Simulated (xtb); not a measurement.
xtb input (GFN1-xTB):

```bash
xtb mol.xyz --gfn 1 --sp --chrg -1 --uhf 0
```
mol.xyz:
```
8

C     -0.00155029     1.50196649    -0.45166829
S     -0.01239716     0.12323346     0.57976964
C      0.01896339    -1.47872388    -0.43190787
H      0.91934809     1.64260953    -1.02669247
H     -0.90073509     1.62984334    -1.06289763
H      0.01148869    -2.34173312     0.24815888
H     -0.85846291    -1.52720035    -1.08442388
H      0.92223725    -1.51471040    -1.04900214
```

Output:

```
-----------------------------------------------------------
     |                   =====================                   |
     |                           x T B                           |
     |                   =====================                   |
     |                         S. Grimme                         |
     |          Mulliken Center for Theoretical Chemistry        |
     |                    University of Bonn                     |
      -----------------------------------------------------------

   xtb is free software: you can redistribute it and/or modify it under
   the terms of the GNU Lesser General Public License as published by
   the Free Software Foundation, either version 3 of the License, or
   (at your option) any later version.

   xtb is distributed in the hope that it will be useful,
   but WITHOUT ANY WARRANTY; without even the implied warranty of
   MERCHANTABILITY or FITNESS FOR A PARTICULAR PURPOSE.  See the
   GNU Lesser General Public License for more details.

   Cite this work as:
   * C. Bannwarth, E. Caldeweyher, S. Ehlert, A. Hansen, P. Pracht,
     J. Seibert, S. Spicher, S. Grimme, WIREs Comput. Mol. Sci., 2020, 11,
     e01493. DOI: 10.1002/wcms.1493

   for GFN2-xTB:
   * C. Bannwarth, S. Ehlert and S. Grimme., J. Chem. Theory Comput., 2019,
     15, 1652-1671. DOI: 10.1021/acs.jctc.8b01176
   for GFN1-xTB:
   * S. Grimme, C. Bannwarth, P. Shushkov, J. Chem. Theory Comput., 2017,
     13, 1989-2009. DOI: 10.1021/acs.jctc.7b00118
   for GFN0-xTB:
   * P. Pracht, E. Caldeweyher, S. Ehlert, S. Grimme, ChemRxiv, 2019, preprint.
     DOI: 10.26434/chemrxiv.8326202.v1
   for GFN-FF:
   * S. Spicher and S. Grimme, Angew. Chem. Int. Ed., 2020, 59, 15665-15673.
     DOI: 10.1002/anie.202004239

   for ALPB and GBSA implicit solvation:
   * S. Ehlert, M. Stahn, S. Spicher, S. Grimme, J. Chem. Theory Comput.,
     2021, 17, 4250-4261. DOI: 10.1021/acs.jctc.1c00471

   for ddCOSMO and CPCM-X implicit solvation:
   * M. Stahn, S. Ehlert, S. Grimme, J. Phys. Chem. A,
     2023, XX, XXXX-XXXX. DOI: 10.1021/acs.jpca.3c04382

   for DFT-D4:
   * E. Caldeweyher, C. Bannwarth and S. Grimme, J. Chem. Phys., 2017,
     147, 034112. DOI: 10.1063/1.4993215
   * E. Caldeweyher, S. Ehlert, A. Hansen, H. Neugebauer, S. Spicher,
     C. Bannwarth and S. Grimme, J. Chem. Phys., 2019, 150, 154122.
     DOI: 10.1063/1.5090222
   * E. Caldeweyher, J.-M. Mewes, S. Ehlert and S. Grimme, Phys. Chem. Chem. Phys.
     2020, 22, 8499-8512. DOI: 10.1039/D0CP00502A

   for sTDA-xTB:
   * S. Grimme and C. Bannwarth, J. Chem. Phys., 2016, 145, 054103.
     DOI: 10.1063/1.4959605

   in the mass-spec context:
   * V. Asgeirsson, C. Bauer and S. Grimme, Chem. Sci., 2017, 8, 4879.
[...]
       ...                                ...                  ...
        27                          0.6546837              17.8148
      -------------------------------------------------------------
                  HL-Gap            0.1428315 Eh            3.8866 eV
             Fermi-level           -0.0145185 Eh           -0.3951 eV

 SCC (total)                   0 d,  0 h,  0 min,  0.007 sec
 SCC setup                      ...        0 min,  0.000 sec (  1.837%)
 Dispersion                     ...        0 min,  0.000 sec (  0.870%)
 classical contributions        ...        0 min,  0.000 sec (  0.380%)
 integral evaluation            ...        0 min,  0.002 sec ( 25.147%)
 iterations                     ...        0 min,  0.002 sec ( 29.978%)
 molecular gradient             ...        0 min,  0.003 sec ( 39.360%)
 printout                       ...        0 min,  0.000 sec (  2.241%)

         :::::::::::::::::::::::::::::::::::::::::::::::::::::
         ::                     SUMMARY                     ::
         :::::::::::::::::::::::::::::::::::::::::::::::::::::
         :: total energy             -10.741488891536 Eh    ::
         :: gradient norm              0.018364436586 Eh/a0 ::
         :: HOMO-LUMO gap              3.886642771488 eV    ::
         ::.................................................::
         :: SCC energy               -10.837140177000 Eh    ::
         :: -> electrostatic           0.135577312853 Eh    ::
         :: repulsion energy           0.097716710302 Eh    ::
         :: dispersion energy         -0.002065424837 Eh    ::
         :: halogen bond corr.         0.000000000000 Eh    ::
         :: add. restraining           0.000000000000 Eh    ::
         :: total charge              -1.000000000000 e     ::
         :::::::::::::::::::::::::::::::::::::::::::::::::::::

           -------------------------------------------------
          |                Property Printout                |
           -------------------------------------------------

    * Orbital Energies and Occupations

         #    Occupation            Energy/Eh            Energy/eV
      -------------------------------------------------------------
         1        2.0000           -0.5814892             -15.8231
         2        2.0000           -0.4115694             -11.1994
         3        2.0000           -0.3274040              -8.9091
         4        2.0000           -0.3096580              -8.4262
         5        2.0000           -0.3086330              -8.3983
         6        2.0000           -0.2585122              -7.0345
         7        2.0000           -0.2452446              -6.6734
         8        2.0000           -0.1956847              -5.3249
         9        2.0000           -0.1229044              -3.3444
        10        2.0000           -0.0859343              -2.3384 (HOMO)
        11                          0.0568972               1.5483 (LUMO)
        12                          0.1063681               2.8944
        13                          0.1176488               3.2014
        14                          0.1380103               3.7555
        15                          0.1451105               3.9487
        16                          0.1836960               4.9986
        17                          0.2026985               5.5157
Note: The following floating-point exceptions are signalling: IEEE_DENORMAL
normal termination of xtb
        18                          0.2507815               6.8241
        19                          0.2579360               7.0188
        20                          0.2639691               7.1830
        21                          0.3641445               9.9089
       ...                                ...                  ...
        27                          0.6546837              17.8148
      -------------------------------------------------------------
                  HL-Gap            0.1428315 Eh            3.8866 eV
             Fermi-level           -0.0145185 Eh           -0.3951 eV

  Mulliken/CM5 charges         n(s)   n(p)   n(d)
     1C    -0.40919 -0.49009   1.053  3.356  0.000
     2S    -0.24585 -0.28997   1.924  4.252  0.070
     3C    -0.10320 -0.23565   1.022  3.081  0.000
     4H    -0.06750 -0.01533   1.067  0.000  0.000
     5H    -0.06750 -0.01533   1.067  0.000  0.000
     6H    -0.04504  0.00557   1.045  0.000  0.000
     7H    -0.03086  0.02041   1.031  0.000  0.000
     8H    -0.03086  0.02041   1.031  0.000  0.000

Wiberg/Mayer (AO) data.
largest (>0.10) Wiberg bond orders for each atom

 ---------------------------------------------------------------------------
     #   Z sym  total        # sym  WBO       # sym  WBO       # sym  WBO
 ---------------------------------------------------------------------------
     1   6 C    3.405 --     2 S    1.244     4 H    0.996     5 H    0.996
                             3 C    0.139
     2  16 S    2.159 --     1 C    1.244     3 C    0.843
     3   6 C    3.966 --     7 H    0.994     8 H    0.994     6 H    0.993
                             2 S    0.843     1 C    0.139
     4   1 H    1.022 --     1 C    0.996
     5   1 H    1.022 --     1 C    0.996
     6   1 H    1.019 --     3 C    0.993
     7   1 H    1.030 --     3 C    0.994
     8   1 H    1.030 --     3 C    0.994
 ---------------------------------------------------------------------------

Topologies differ in total number of bonds
Writing topology from bond orders to xtbtopo.mol

 dipole moment from electron density (au)
     X       Y       Z
   0.0118  -1.5376  -0.0533  total (Debye):    3.911

           -------------------------------------------------
          | TOTAL ENERGY              -10.741488891536 Eh   |
          | GRADIENT NORM               0.018364436586 Eh/α |
          | HOMO-LUMO GAP               3.886642771488 eV   |
           -------------------------------------------------

------------------------------------------------------------------------
------------------------------------------------------------------------
 total:
 SCF:
```
